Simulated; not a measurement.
According to plane-wave PAW PBEsol, TaSi2 in the hexagonal phase (P6_422; Ta on 3c, Si on 6i) relaxes to a = 4.763 Å, c = 6.554 Å. Its formation energy from the elements is -0.58 eV/atom, with no fitted shifts.

Electronic character: metallic (no gap). Gap from PBEsol with spin–orbit coupling: none (metallic).

An equation-of-state fit gives a bulk modulus of 1950 kbar. The relaxed-ion elastic constants in GPa are C11 = 382, C12 = 80.0, C13 = 94.6, C33 = 481, C44 = 140. The elastic constants imply a Debye temperature near 549 K. The highest mode at Γ lies at 410 cm⁻¹.

Measured, for comparison: ΔH_f (eV/atom) -0.48 [room temperature; 298 K; as given in Amanda Wang, Ryan Kingsbury, Matthew McDermott et al., Scientific Reports (2021), doi:10.1038/s41598-021-94550-5] against -0.58. The calculation is for a static lattice.

The first step of the workflow began from a Materials Project structure, measured or hypothetical; the Crystallography Open Database files this formula in space group No. 181, but the cells were not matched. Its standing as an ambient phase is unchecked. Symmetry was held in the PBEsol relaxation; of distortions, only those at the zone centre were tested. No spin polarisation was allowed. As this level gives no gap, shear constants depend on the k-mesh and smearing (Fermi–Dirac, 0.1 eV here). As this level gives no gap, phonon frequencies hold no LO–TO term and depend on the k-mesh and smearing (Fermi–Dirac, 0.1 eV here). On the denser mesh and wider smearing of the elastic run this cell carries a stress of 0.4 GPa. The references are the lowest solids computed at this level, not always the standard phases. Scalar-relativistic: spin–orbit coupling is off unless named, which matters more the heavier the elements.

Potentials: the earlier of the program's two PAW sets. The files were generated under PBE; for other functionals the program regenerates the frozen cores, and for LDA and PBEsol the local potential too.
